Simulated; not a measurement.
Cubic perovskite SrTiO₃ (cubic form, which distorts at low temperature), treated with PBE (plane waves, PAW).

Settings: plane-wave cutoff 520 eV, 6×6×6 k mesh, no spin polarisation, scalar-relativistic PAW data made under PBE.

Computed at the level's own relaxed cell.

```
SrTiO3
1.0
    3.93649     0.00000     0.00000
    0.00000     3.93649     0.00000
    0.00000     0.00000     3.93649
Sr Ti O
1 1 3
Cartesian
  0.00000   0.00000   0.00000
  1.96824   1.96824   1.96824
  1.96824   0.00000   1.96824
  0.00000   1.96824   1.96824
  1.96824   1.96824   0.00000
```

**Question.** Give the elastic tensor (Voigt notation, GPa, ions relaxed, in the Cartesian axes of the cell as printed).

**Answer.** 
```
  313.5    98.6    98.6     0.0     0.0     0.0
   98.6   313.5    98.6     0.0     0.0     0.0
   98.6    98.6   313.5     0.0     0.0     0.0
    0.0     0.0     0.0   109.7     0.0     0.0
    0.0     0.0     0.0     0.0   109.7     0.0
    0.0     0.0     0.0     0.0     0.0   109.7
```

Measured, for comparison: elastic constant C11 318 GPa, elastic constant C12 103 GPa, elastic constant C44 124 GPa (273 K, no zero-point or thermal correction; as tabulated in Frostenson et al. (2021), arXiv:2109.07393). Computed less measured: elastic constant C11 -1.3 %, elastic constant C12 -4.3 %, elastic constant C44 -11 %.

Note: the relaxation could not lower the start's symmetry, so the cell can be a saddle point above a distorted one.

Computed values are for the static lattice.

The program is a quantum-chemistry and plane-wave code.
